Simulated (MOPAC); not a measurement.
Job for MOPAC: PM3 on H2O (SMILES O).

```
PM3 1SCF PRECISE CHARGE=0 THREADS=1
H2O

O      0.29613357 1    -0.40781588 1    -0.45556961 1
H      0.14804266 1    -0.30083152 1     0.49153528 1
H      0.36417934 1     0.48595779 1    -0.80543527 1
```

Output:

```
*******************************************************************************
 **                                                                           **
 **                              MOPAC v23.2.5                                **
 **                                                                           **
 *******************************************************************************
 ** MOPAC's Digital Object Identifier: https://doi.org/10.5281/zenodo.6511958 **
 **                                                                           **
 ** Please cite the open-source release paper for use of this MOPAC version:  **
 ** J. E. Moussa and J. J. P. Stewart (2026)                                  **
 ** MOPAC: An open-source semiempirical molecular orbital program             **
 ** J. Open Source Softw., 11(119), 8025, https://doi.org/10.21105/joss.08025 **
 *******************************************************************************

                              PM3 CALCULATION RESULTS

 *******************************************************************************
 *  PM3        - The PM3 Hamiltonian to be used
 *
 *
 *
 *                 CHARGE ON SYSTEM = 0
 *
 *
 *
 *  PRECISE    - TIGHTER CRITERIA TO BE USED
 *  1SCF       - DO 1 SCF AND THEN STOP
 *  THREADS=1  - MULTI-THREADING NOT USED
 *  T=         - A TIME OF 172800.0 SECONDS REQUESTED
 *  DUMP=N     - RESTART FILE WRITTEN EVERY 7200.0 SECONDS REQUESTED
 *******************************************************************************
PM3 1SCF PRECISE CHARGE=0 THREADS=1
 H2O

   ATOM   CHEMICAL          X               Y               Z
  NUMBER   SYMBOL      (ANGSTROMS)     (ANGSTROMS)     (ANGSTROMS)

     1       O          0.29613357  *  -0.40781588  *  -0.45556961  *
     2       H          0.14804266  *  -0.30083152  *   0.49153528  *
     3       H          0.36417934  *   0.48595779  *  -0.80543527  *



          CARTESIAN COORDINATES

    NO.       ATOM           X           Y           Z

     1         O          0.2961     -0.4078     -0.4556
     2         H          0.1480     -0.3008      0.4915
     3         H          0.3642      0.4860     -0.8054

  H: (PM3): J. J. P. STEWART, J. COMP. CHEM. 10, 209 (1989).
  O: (PM3): J. J. P. STEWART, J. COMP. CHEM. 10, 209 (1989).

           Empirical Formula: H2 O  =     3 atoms



      MOLECULAR POINT GROUP   :   C2v


      RHF CALCULATION, NO. OF DOUBLY OCCUPIED LEVELS = 4


 -------------------------------------------------------------------------------
 PM3 1SCF PRECISE CHARGE=0 THREADS=1
 H2O



     1SCF WAS SPECIFIED, SO BFGS WAS NOT USED
     SCF FIELD WAS ACHIEVED


                              PM3 CALCULATION
                                                       MOPAC v23.2.5 Linux




          FINAL HEAT OF FORMATION =        -53.19398 KCAL/MOL =    -222.56360 KJ/MOL


          COSMO AREA              =         42.42 SQUARE ANGSTROMS
          COSMO VOLUME            =         25.21 CUBIC ANGSTROMS

          IONIZATION POTENTIAL    =         12.322853 EV
          HOMO LUMO ENERGIES (EV) =        -12.323  4.006
          NO. OF FILLED LEVELS    =          4
          MOLECULAR WEIGHT        =         18.0152         POINT GROUP:  C2v

          MOLECULAR DIMENSIONS (Angstroms)

            Atom       Atom       Distance
            H     3    H     2     1.53228
            H     2    O     1     0.58408
            H     3    O     1     0.00000


          SCF CALCULATIONS        =          1





   ATOM   CHEMICAL          X               Y               Z
  NUMBER   SYMBOL      (ANGSTROMS)     (ANGSTROMS)     (ANGSTROMS)

     1       O          0.29613357  *  -0.40781588  *  -0.45556961  *
     2       H          0.14804266  *  -0.30083152  *   0.49153528  *
     3       H          0.36417934  *   0.48595779  *  -0.80543527  *

                             CARTESIAN COORDINATES

   1    O        0.296133570    -0.407815880    -0.455569610
   2    H        0.148042660    -0.300831520     0.491535280
   3    H        0.364179340     0.485957790    -0.805435270


           Empirical Formula: H2 O  =     3 atoms



      MOLECULAR POINT GROUP   :   C2v


                  EIGENVALUES
 -36.61014 -17.40243 -14.62822 -12.32285   4.00592   5.16154


              NET ATOMIC CHARGES AND DIPOLE CONTRIBUTIONS

  ATOM NO.   TYPE          CHARGE      No. of ELECS.   s-Pop       p-Pop
    1          O          -0.352856        6.3529     1.77313     4.57973
    2          H           0.176422        0.8236     0.82358
    3          H           0.176434        0.8236     0.82357
 DIPOLE           X         Y         Z       TOTAL
 POINT-CHG.    -0.068     0.848     0.506     0.990
 HYBRID        -0.052     0.661     0.392     0.770
 SUM           -0.120     1.509     0.898     1.760


          ATOMIC ORBITAL ELECTRON POPULATIONS

     Atom    s        px        py        pz
    1  O   1.77313   1.98097   1.33967   1.25909
    2  H   0.82358
    3  H   0.82357

 **********************
 *                    *
 * JOB ENDED NORMALLY *
 *                    *
 **********************




 == MOPAC DONE ==
```

The run finished.

Cost: about 0.03 core-seconds (a rough figure).
